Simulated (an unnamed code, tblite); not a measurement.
**Tetradymite Sb2Te3, band gap**

Reference value: 0.3 eV (measured, temperature not stated, not corrected to a static lattice, compiled measured gap; kind and temperature not stated, our sources range from 0.17 to 0.30; as tabulated in Kothakonda et al. (2022), arXiv:2208.02841).

```csv
level (code),value (eV),cell (Å³/atom)
GFN1-xTB (tblite),0.82,29.56
LDA+SOC (unnamed code),0.09 (indirect),31.75
PBE+SOC (unnamed code),0.10 (indirect),31.75
PBEsol+SOC (unnamed code),0.10 (indirect),31.75
r²SCAN+SOC (unnamed code),(withheld),31.75
HSE06+SOC (unnamed code),(withheld),31.75
```

Some entries are withheld; supply them.


- r²SCAN+SOC (unnamed code), value (eV): 0.13 (indirect)
- HSE06+SOC (unnamed code), value (eV): 0.18

Differences against the reference: GFN1-xTB +0.52 eV, LDA+SOC -0.21 eV, PBE+SOC -0.20 eV, PBEsol+SOC -0.20 eV, r²SCAN+SOC -0.17 eV, HSE06+SOC -0.12 eV.

Leaving aside GFN1-xTB (doubt noted below): Once the reference is moved by up to 0.15 eV (a margin picked here for doubts on the reference and the settings, and for temperature and zero-point motion) and values within 0.03 eV count as equal, the nearest can be HSE06+SOC (-0.12 eV), r²SCAN+SOC (-0.17 eV), PBE+SOC (-0.20 eV) or PBEsol+SOC (-0.20 eV).

Density-functional gaps are differences of (generalised) Kohn–Sham levels of a static lattice; semilocal ones lie below quasiparticle gaps as a rule. Measured gaps hold zero-point and thermal shifts unless a correction is named. Spin–orbit coupling is included only where a level's name says +SOC; with heavier elements it mostly lowers gaps and can invert bands.  GFN1-xTB: the gap is read on the k mesh or supercell of the run alone and can be too large. HSE06+SOC: the gap is read on a 6×6×6 k mesh alone and can be too large, so part of its lead over the semilocal levels may come from the mesh. GFN1-xTB: the method was fitted mainly to molecules. Values are at the measured cell (atoms relaxed with PBEsol); GFN1-xTB at the level's own equilibrium cell. Cutoffs and k meshes differ between the levels. The unnamed code's density-functional and Hartree–Fock values are scalar-relativistic unless marked +SOC, with PAW data made under PBE.

Differences are worked out from the printed values.
